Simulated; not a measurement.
For zinc-blende AlSb, PBE (PAW) gives:

```
Quantity                           Value
------------------------------  --------
elastic constant C11            76.6 GPa
elastic constant C44            36.6 GPa
Voigt–Reuss–Hill shear modulus  29.0 GPa
```

**Question.** What does LC-ωPBE (plane waves, PAW) give for the same quantities?

**Answer.** 
- elastic constant C11: 105 GPa (increases by 37 %)
- elastic constant C44: 48.2 GPa (rises by 32 %)
- Voigt–Reuss–Hill shear modulus: 38.2 GPa (goes up by 32 %)

For comparison: elastic constant C11 87.7 GPa (measured, temperature not stated, no zero-point or thermal correction; as tabulated in Oses et al. (2018), arXiv:1811.08464); elastic constant C44 40.8 GPa (measured, temperature not stated, no zero-point or thermal correction; as tabulated in Oses et al. (2018), arXiv:1811.08464).

Changes are worked out from the printed values.

Unless a cell is named, each level is at its own relaxed cell (PBE 30.15, LC-ωPBE 28.18 Å³/atom).

The program's density-functional and Hartree–Fock values are scalar-relativistic unless marked +SOC, with PAW data made under PBE.
